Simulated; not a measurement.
System: chalcopyrite CuGaS₂. Method: PBE (PAW).

Numerical settings: plane-wave cutoff 520 eV, 10×10×10 k mesh, Fermi–Dirac smearing 0.01 eV, no spin polarisation, scalar-relativistic PAW data made under PBE.

Cell (measured lattice):

CuGaS₂ is modelled in the tetragonal space group I-42d (No. 122), the chalcopyrite structure, Pearson symbol tI16. Cell: a = b = 5.351 Å, c = 10.478 Å, α = β = γ = 90.00°. Ga on 4b has 4 S at 2.313 Å (tetrahedral). Cu on 4a has 4 S at 2.290 Å (tetrahedral). S on 8d is coordinated by 2 Cu at 2.290 Å and 2 Ga at 2.313 Å (tetrahedral). (Neighbours: up to the widest gap in distance over summed covalent radii, below 1.35, at either atom; cation-cation and far metal-metal contacts left out.)
(The calculation used a cell of 8 atoms; values per cell refer to that cell.)

What does this level give for the band gap?


* **band gap**: 0.74 eV (direct)

Measured, for comparison: band gap 2.5 eV (temperature not stated, not corrected to a static lattice, direct or pseudo-direct at Γ; as tabulated in Ghosh et al. (2024), arXiv:2401.16805).

Note: cell and atoms aren't relaxed at this level (largest force component 0.07 eV/Å, pressure 1.7 GPa).

Spin–orbit coupling is not included.

Static lattice: no zero-point or thermal effects.
